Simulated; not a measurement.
**SiH3 (doublet): correlated methods under varied settings at distance H1–H2 along a hydrogen transfer = 0.928 Å**

Aim: run SiH3 (doublet) at one geometry under a spread of methods and options, and see what each costs and gives.

The runs use an electronic-structure code, Gaussian basis; the settings change from run to run.

5 further runs of the same task are left out: 5 that didn't finish.

**1. The system**

The geometry derives from fragments relaxed apart (PBE0/def2-TZVP) and kept rigid, so it is no stationary point. A hydrogen atom is moved between rigid fragments.

4 atoms, charge 0, spin multiplicity 2.

Atoms are counted from 1 here; the program's logs count them from 0.

Bond lengths: Si3–H4 1.532 Å.

**2. CCSDTQ on ROHF/STO-3G**

Input file in.yaml:

```yaml
crystal:
  periodic: [false, false, false]
  atoms:
    - {symbol: H, position_ang: [-2.683917, 0.047936, 0.000000]}
    - {symbol: H, position_ang: [-1.755917, 0.047936, 0.000000]}
    - {symbol: Si, position_ang: [0.140083, 0.047936, 0.000000]}
    - {symbol: H, position_ang: [0.536518, -1.431577, 0.000000]}
basis:
  gaussian: {orbitals: STO-3G}
magnetization: {spin_polarized: false, initial_magnetization: 1}
correlation: {method: ccsdtq, electrons: outside_noble_gas}
scf: {omitted_lower_state_checks: [cluster_reference]}
```

Run with:

```
$ dft run in.yaml --threads 1 --pin off --events-out ev --progress --plain --max-ram 2393MiB
```

Log, shortened:

```text
Functional definition: HF
  name "HF"
  cite "Fock, Z. Phys. 61, 126 (1930) doi:10.1007/BF01340294"
  parent pbe
[...]
177 factors; integrals over basis functions are off by at most 3.0e-8 eV
[...]
mean field -7813.24613307 eV, -287.1314993820 hartree, gradient 7.7e-7 eV, S^2 0.750000; 6 other end points of the search recorded, 0 dependent functions left out
5 core orbitals not correlated: weight in the atoms' cores, before any rotation towards them, 1.000 or more for the frozen orbitals, at most 0.000 for the correlated occupied ones
reference -7813.24613307 eV, -287.1314993820 hartree; 4, 3 occupied and 3, 4 virtual orbitals, 177 factors
second order -1.09423931 eV of doubles, -0.01530082 eV of singles
cycle   1  -1.51194154 eV  change   -4.0e-1 eV  update   6.2e-2
[...]
cycle  18  -1.80165778 eV  change    2.5e-7 eV  update   2.2e-7
Total energy: -7815.04779085 eV, -287.1977090842 hartree
Checks for a lower state left out: cluster_reference
```

Run time: 1.8 s. Hardware: 1 thread of Arm Neoverse V2, shared host.

From the report: correlation -1.8017 eV; T1 0.012; largest double amplitude 0.10.

**3. MP2 on ROHF/6-31G**

in.yaml, as its differences from that of step 2:

```diff
@@ -8,5 +8,4 @@
 basis:
-  gaussian: {orbitals: STO-3G}
+  gaussian: {orbitals: 6-31G}
 magnetization: {spin_polarized: false, initial_magnetization: 1}
-correlation: {method: ccsdtq, electrons: outside_noble_gas}
-scf: {omitted_lower_state_checks: [cluster_reference]}
+correlation: {method: mp2, electrons: all}
```

The command is unchanged.

Log:

```text
Functional definition: HF
  name "HF"
  cite "Fock, Z. Phys. 61, 126 (1930) doi:10.1007/BF01340294"
  parent pbe
  exchange = exact_x
  correlation = 0
236 factors; integrals over basis functions are off by at most 7.1e-4 eV
mean field evaluation 1: about -7904.0678 eV, gradient 7.3e0 eV
mean field evaluation 2: about -7904.0673 eV, gradient 7.3e0 eV
mean field evaluation 4: about -7904.4577 eV, gradient 3.1e-1 eV
mean field evaluation 8: about -7904.4588 eV, gradient 1.1e-4 eV
mean field evaluation 16: about -7904.0476 eV, gradient 5.4e-5 eV
mean field evaluation 32: about -7904.0475 eV, gradient 1.5e-2 eV
mean field -7904.45875099 eV, -290.4835012644 hartree, gradient 1.8e-6 eV, S^2 0.750000; 6 other end points of the search recorded, 0 dependent functions left out
mean field evaluation 64: about -7904.1808 eV, gradient 2.0e0 eV
reference -7904.45875099 eV, -290.4835012644 hartree; 9, 8 occupied and 10, 11 virtual orbitals, 236 factors
second order -1.54100533 eV of doubles, -0.02185248 eV of singles
Total energy: -7906.02160880 eV, -290.5409352295 hartree
```

It took 0.21 s on 1 thread of Arm Neoverse V2, shared host.

**4. CASSCF(7,6)/cc-pVDZ**

in.yaml, as its differences from that of step 3:

```diff
@@ -8,4 +8,6 @@
 basis:
-  gaussian: {orbitals: 6-31G}
+  gaussian: {orbitals: cc-pVDZ}
 magnetization: {spin_polarized: false, initial_magnetization: 1}
-correlation: {method: mp2, electrons: all}
+hamiltonian: {pseudopotentials: {relativity: scalar}}
+correlation: {active_space: {window: {electrons: 7, orbitals: 6}, states: [{multiplicity: 2, weights: [1, 1, 1, 1]}]}}
+output: {forces: true}
```

The command is unchanged.

Log, shortened:

```text
Functional definition: HF
  name "HF"
  cite "Fock, Z. Phys. 61, 126 (1930) doi:10.1007/BF01340294"
  parent pbe
[...]
581 factors; integrals over basis functions are off by at most 2.1e-7 eV
[...]
mean field -7920.28325405 eV, -291.0650410255 hartree, gradient 8.4e-7 eV, S^2 0.750000; 6 other end points of the search recorded, 0 dependent functions left out
reference -7920.28325405 eV, -291.0650410255 hartree; 9, 8 occupied and 24, 25 virtual orbitals, 581 factors
state -7921.24680162 eV, -291.1004507458 hartree
state -7920.84459694 eV, -291.0856699963 hartree
state -7917.84204505 eV, -290.9753282496 hartree
state -7917.74056957 eV, -290.9715990946 hartree
[...]
Total energy: -7919.41850330 eV, -291.0332620216 hartree
Relativity: scalar
Atom 0 at    -2.683917     0.047936     0.000000 Å, force     1.767750    -0.044312     0.000000 eV/Å
Atom 1 at    -1.755917     0.047936     0.000000 Å, force    -2.583860     0.002087    -0.000000 eV/Å
Atom 2 at     0.140083     0.047936     0.000000 Å, force     0.963266    -0.201295     0.000000 eV/Å
Atom 3 at     0.536518    -1.431577     0.000000 Å, force    -0.147155     0.243519    -0.000000 eV/Å
Dipole moment:    -0.086504    -0.025708    -0.000000 e Å
```

Wall time 1.6 s (1 thread of Arm Neoverse V2, shared host).

From the report: 300 determinants; active occupations (of the averaged states) 1.99, 1.95, 1.48, 0.94, 0.59, 0.04.

**5. MRCISD+Q(relaxed)(7,5)/STO-3G**

Input file in.yaml:

```yaml
crystal:
  periodic: [false, false, false]
  atoms:
    - {symbol: H, position_ang: [-2.683917, 0.047936, 0.000000]}
    - {symbol: H, position_ang: [-1.755917, 0.047936, 0.000000]}
    - {symbol: Si, position_ang: [0.140083, 0.047936, 0.000000]}
    - {symbol: H, position_ang: [0.536518, -1.431577, 0.000000]}
basis:
  gaussian: {orbitals: STO-3G}
magnetization: {spin_polarized: false, initial_magnetization: 1}
correlation: {method: fic_mrcisd_q_relaxed, electrons: outside_noble_gas, active_space: {window: {electrons: 7, orbitals: 5}, states: [{multiplicity: 2, weights: [1, 1, 0.5, 0.5]}, {multiplicity: 4, weights: [1]}]}}
```

Same command.

Log, shortened:

```text
Functional definition: HF
  name "HF"
  cite "Fock, Z. Phys. 61, 126 (1930) doi:10.1007/BF01340294"
  parent pbe
[...]
177 factors; integrals over basis functions are off by at most 3.0e-8 eV
[...]
mean field -7813.24613307 eV, -287.1314993820 hartree, gradient 7.7e-7 eV, S^2 0.750000; 6 other end points of the search recorded, 0 dependent functions left out
reference -7813.24613307 eV, -287.1314993820 hartree; 9, 8 occupied and 3, 4 virtual orbitals, 177 factors
state -7813.61630144 eV, -287.1451028186 hartree
state -7813.56023847 eV, -287.1430425425 hartree
state -7808.96710093 eV, -286.9742478510 hartree
state -7808.75013003 eV, -286.9662743176 hartree
contracted CI cycle   1: correlation 0.00000000 eV, 0.0000000000 hartree, residual 6.91e0 eV
contracted CI cycle   2: correlation -1.33476383 eV, -0.0490516659 hartree, residual 1.52e0 eV
[...]
state -7811.74118846 eV, -287.0761936877 hartree
contracted CI cycle   1: correlation 0.00000000 eV, 0.0000000000 hartree, residual 6.72e0 eV
contracted CI cycle   2: correlation -1.40529702 eV, -0.0516437130 hartree, residual 1.29e0 eV
contracted CI cycle   3: correlation -1.45351212 eV, -0.0534155852 hartree, residual 2.77e-1 eV
contracted CI cycle   4: correlation -1.45654470 eV, -0.0535270306 hartree, residual 8.51e-2 eV
contracted CI cycle   5: correlation -1.45685718 eV, -0.0535385140 hartree, residual 3.52e-2 eV
contracted CI cycle   6: correlation -1.45690780 eV, -0.0535403743 hartree, residual 1.21e-2 eV
contracted CI cycle   7: correlation -1.45691288 eV, -0.0535405610 hartree, residual 3.42e-3 eV
contracted CI cycle   8: correlation -1.45691329 eV, -0.0535405760 hartree, residual 9.41e-4 eV
contracted CI cycle   9: correlation -1.45691333 eV, -0.0535405773 hartree, residual 2.73e-4 eV
state -7811.74118846 eV, -287.0761936877 hartree; corrected -7813.27427389 eV, -287.1325335380 hartree
Total energy: -7813.47770343 eV, -287.1400094357 hartree
```

It took 0.54 s on 1 thread of Arm Neoverse V2, shared host.

From the report: 22 determinants; active occupations (of the averaged states) 2.00, 1.99, 1.49, 0.78, 0.74.

**6. MP2 on UHF/def2-TZVP**

Input file in.yaml:

```yaml
crystal:
  periodic: [false, false, false]
  atoms:
    - {symbol: H, position_ang: [-2.683917, 0.047936, 0.000000]}
    - {symbol: H, position_ang: [-1.755917, 0.047936, 0.000000]}
    - {symbol: Si, position_ang: [0.140083, 0.047936, 0.000000]}
    - {symbol: H, position_ang: [0.536518, -1.431577, 0.000000]}
basis:
  gaussian: {orbitals: def2-TZVP}
magnetization: {spin_polarized: true, initial_magnetization: 1}
correlation: {method: mp2, electrons: outside_noble_gas}
output: {forces: true}
```

The command is unchanged.

Log, shortened:

```text
Functional definition: HF
  name "HF"
  cite "Fock, Z. Phys. 61, 126 (1930) doi:10.1007/BF01340294"
  parent pbe
[...]
368 factors; integrals over basis functions are off by at most 1.7e-3 eV
[...]
mean field -7905.80787421 eV, -290.5330806282 hartree, gradient 2.9e-6 eV, S^2 0.804180; 8 other end points of the search recorded, 0 dependent functions left out
5 core orbitals not correlated: weight in the atoms' cores, before any rotation towards them, 1.000 or more for the frozen orbitals, at most 0.000 for the correlated occupied ones
reference -7905.80787421 eV, -290.5330806282 hartree; 4, 3 occupied and 46, 47 virtual orbitals, 368 factors
second order -3.05252793 eV of doubles, -0.00000000 eV of singles
[...]
Total energy: -7908.86040214 eV, -290.6452589604 hartree
Atom 0 at    -2.683917     0.047936     0.000000 Å, force     3.829446    -0.333935     0.000000 eV/Å
Atom 1 at    -1.755917     0.047936     0.000000 Å, force    -4.565752     0.187313     0.000000 eV/Å
Atom 2 at     0.140083     0.047936     0.000000 Å, force     1.102200     0.264019    -0.000000 eV/Å
Atom 3 at     0.536518    -1.431577     0.000000 Å, force    -0.365895    -0.117397     0.000000 eV/Å
Dipole moment:    -0.138991    -0.043607    -0.000000 e Å
```

It took 1.1 s on 1 thread of Arm Neoverse V2, shared host.

From the report: ⟨S²⟩ of the determinant 0.804 (pure doublet: 0.75).

**7. CCSD(T)/def2-SVP**

in.yaml, as its differences from that of step 6:

```diff
@@ -8,5 +8,5 @@
 basis:
-  gaussian: {orbitals: def2-TZVP}
+  gaussian: {orbitals: def2-SVP}
 magnetization: {spin_polarized: true, initial_magnetization: 1}
-correlation: {method: mp2, electrons: outside_noble_gas}
-output: {forces: true}
+hamiltonian: {xc: {name: B3LYP}}
+correlation: {method: ccsd_t, electrons: all}
```

Same command.

Log, shortened:

```text
Functional definition: B3LYP
  name "B3LYP"
  cite "Stephens, Devlin, Chabalowski & Frisch, J. Phys. Chem. 98, 11623 (1994) doi:10.1021/j100096a001"
  cite "Becke, Phys. Rev. A 38, 3098 (1988) doi:10.1103/PhysRevA.38.3098"
  cite "Lee, Yang & Parr, Phys. Rev. B 37, 785 (1988) doi:10.1103/PhysRevB.37.785"
  cite "Vosko, Wilk & Nusair, Can. J. Phys. 58, 1200 (1980) doi:10.1139/p80-159"
[...]
323 factors; integrals over basis functions are off by at most 1.7e-3 eV
[...]
mean field -7920.44483111 eV, -291.0709788731 hartree, gradient 2.2e-6 eV, S^2 0.754808; 8 other end points of the search recorded, 0 dependent functions left out
reference -7902.81397350 eV, -290.4230568066 hartree; 9, 8 occupied and 24, 25 virtual orbitals, 323 factors
second order -3.05318001 eV of doubles, -0.17034716 eV of singles
cycle   1  -3.72164007 eV  change   -5.0e-1 eV  update   6.1e-2
[...]
cycle  12  -3.96805890 eV  change   -3.1e-7 eV  update   1.2e-5
perturbative correction -0.08577861 eV, -0.0031523057 hartree
Total energy: -7906.86781101 eV, -290.5720325871 hartree
```

Wall time 3.4 s (1 thread of Arm Neoverse V2, shared host).

From the report: ⟨S²⟩ of the determinant 0.755 (pure doublet: 0.75); correlation -4.0538 eV; T1 0.010; largest double amplitude 0.09. The orbitals are Kohn-Sham ones, so correlation energy and T1 don't compare with those on Hartree-Fock orbitals.

**8. CASCI(11,6)/6-31G**

Input file in.yaml:

```yaml
crystal:
  periodic: [false, false, false]
  atoms:
    - {symbol: H, position_ang: [-2.683917, 0.047936, 0.000000]}
    - {symbol: H, position_ang: [-1.755917, 0.047936, 0.000000]}
    - {symbol: Si, position_ang: [0.140083, 0.047936, 0.000000]}
    - {symbol: H, position_ang: [0.536518, -1.431577, 0.000000]}
basis:
  gaussian: {orbitals: 6-31G}
magnetization: {spin_polarized: false, initial_magnetization: 1}
correlation: {active_space: {window: {electrons: 11, orbitals: 6}, fixed_orbitals: true}}
scf: {lower_state_search: off}
output: {forces: true}
```

Launched as before.

Log, shortened:

```text
Functional definition: HF
  name "HF"
  cite "Fock, Z. Phys. 61, 126 (1930) doi:10.1007/BF01340294"
  parent pbe
[...]
236 factors; integrals over basis functions are off by at most 7.1e-4 eV
[...]
mean field -7904.45875099 eV, -290.4835012644 hartree, gradient 1.8e-6 eV, S^2 0.750000; 0 other end points of the search recorded, 0 dependent functions left out
reference -7904.45875099 eV, -290.4835012644 hartree; 9, 8 occupied and 10, 11 virtual orbitals, 236 factors
state -7904.45875099 eV, -290.4835012644 hartree
[...]
Total energy: -7904.45875099 eV, -290.4835012644 hartree
Atom 0 at    -2.683917     0.047936     0.000000 Å, force     3.957781    -0.204781    -0.000000 eV/Å
Atom 1 at    -1.755917     0.047936     0.000000 Å, force    -5.052378     0.102226    -0.000000 eV/Å
Atom 2 at     0.140083     0.047936     0.000000 Å, force     1.256307     0.468894     0.000000 eV/Å
Atom 3 at     0.536518    -1.431577     0.000000 Å, force    -0.161710    -0.366339    -0.000000 eV/Å
Dipole moment:    -0.195031    -0.108572    -0.000000 e Å
Checks for a lower state left out: starts, cluster_reference, orbital_swaps, neighbouring_geometries, increment
```

Wall time 0.12 s (1 thread of Arm Neoverse V2, shared host).

From the report: 2 determinants; active occupations 2.00, 2.00, 2.00, 2.00, 2.00, 1.00. With so small a space the active step adds no correlation: the energy is the mean field's.

**9. CCSDT/STO-3G**

in.yaml, as its differences from that of step 8:

```diff
@@ -8,6 +8,7 @@
 basis:
-  gaussian: {orbitals: 6-31G}
+  gaussian: {orbitals: STO-3G}
 magnetization: {spin_polarized: false, initial_magnetization: 1}
-correlation: {active_space: {window: {electrons: 11, orbitals: 6}, fixed_orbitals: true}}
-scf: {lower_state_search: off}
+hamiltonian: {xc: {name: PBE}}
+correlation: {method: ccsdt, electrons: all}
+scf: {omitted_lower_state_checks: [cluster_reference]}
 output: {forces: true}
```

Launched as before.

Log, shortened:

```text
Functional definition: PBE
  name "PBE"
  cite "Perdew, Burke & Ernzerhof, Phys. Rev. Lett. 77, 3865 (1996) doi:10.1103/PhysRevLett.77.3865"
  parent pbe
[...]
177 factors; integrals over basis functions are off by at most 3.0e-8 eV
[...]
mean field -7824.55886039 eV, -287.5472344429 hartree, gradient 2.0e-6 eV, S^2 0.750000; 8 other end points of the search recorded, 0 dependent functions left out
reference -7812.91380028 eV, -287.1192863772 hartree; 9, 8 occupied and 3, 4 virtual orbitals, 177 factors
second order -1.22895656 eV of doubles, -0.24704285 eV of singles
cycle   1  -1.87132521 eV  change   -3.9e-1 eV  update   6.3e-2
[...]
cycle  36  -2.14232434 eV  change   -2.5e-7 eV  update   9.1e-8
[...]
WARN: the results are in doubt because the forces break the atoms' symmetry
Total energy: -7815.05612462 eV, -287.1980153445 hartree
Atom 0 at    -2.683917     0.047936     0.000000 Å, force     3.070787    -0.055108    -0.003223 eV/Å
Atom 1 at    -1.755917     0.047936     0.000000 Å, force    -4.205295    -0.104183     0.004800 eV/Å
Atom 2 at     0.140083     0.047936     0.000000 Å, force     1.518250    -0.382014    -0.001578 eV/Å
Atom 3 at     0.536518    -1.431577     0.000000 Å, force    -0.383741     0.541306     0.000000 eV/Å
Dipole moment:     0.185643     0.019984     0.000136 e Å
In doubt: the forces break the atoms' symmetry
Checks for a lower state left out: cluster_reference
```

Wall time 3.2 s (1 thread of Arm Neoverse V2, shared host).

From the report: correlation -2.1423 eV; T1 0.123; largest double amplitude 0.10. The orbitals are Kohn-Sham ones, so correlation energy and T1 don't compare with those on Hartree-Fock orbitals. Mind the lines of doubt at the end of the log.

**10. All runs side by side**

 † marks a result that the program doubts.

```csv
level,correlated,functions,energy (eV),time
CCSDTQ on ROHF/STO-3G,outside noble gas,12,-7815.0478,1.8 s
MP2 on ROHF/6-31G,all,19,-7906.0216,0.21 s
"CASSCF(7,6)/cc-pVDZ (mean of several states, relativity set)",,33,-7919.4185,1.6 s
"MRCISD+Q(relaxed)(7,5)/STO-3G (mean of several states)",outside noble gas,12,-7813.4777,0.54 s
MP2 on UHF/def2-TZVP,outside noble gas,55,-7908.8604,1.1 s
CCSD(T)/def2-SVP (on B3LYP orbitals),all,33,-7906.8678,3.4 s
"CASCI(11,6)/6-31G",,19,-7904.4588,0.12 s
CCSDT/STO-3G (on PBE orbitals) †,all,12,-7815.0561,3.2 s
```

**11. Outcome**

| quantity | value |
| --- | --- |
| runs | 8 |
| quickest | CASCI(11,6)/6-31G, 0.12 s |
| slowest | CCSD(T)/def2-SVP (on B3LYP orbitals), 3.4 s |

What this shows: Total energies in different bases, with other cores or another treatment of relativity can't be set against each other. CCSD(T)/def2-SVP (on B3LYP orbitals) took 29 times as long as CASCI(11,6)/6-31G; the jobs differ in more than the method.
